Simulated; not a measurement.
# Al: computed property card

Al (fcc (Cu type), Fm-3m), a = b = c = 4.040 Å, α = β = γ = 90.00°; the cell used has 1 atom.

Space group Fm-3m (No. 225), fcc (Cu type); conventional cell a = 4.0401 Å, b = 4.0401 Å, c = 4.0401 Å, α = 90.00°, β = 90.00°, γ = 90.00°.

Method: PBE in a plane-wave PAW code. The cell and atoms are relaxed at this level. Other levels are named where they apply.

Cell and energy:

```json
{
  "volume_per_atom": "16.49 Å³",
  "density": "2.72 g/cm³"
}
```

Electronic structure:

```json
{
  "electronic_character": "metallic (no gap)",
  "Density of states at the Fermi level": "0.38 states/eV per atom (mean over ±0.08 eV)"
}
```

Measured values beside these (the calculation is for a static lattice, so differences also hold thermal and zero-point effects unless the basis says static lattice):

```tsv
quantity	measured	PBE	basis and source
a (Å)	4.018	4.040	static lattice; 0 K; static lattice: zero-point anharmonic expansion removed; as given in Daniel Mejia-Rodriguez, S. B. Trickey, Physical review. B. (2018), arXiv:1807.09216
```

The PBE relaxation kept the symmetry of its start.

Potentials: the later of the program's two PAW sets.
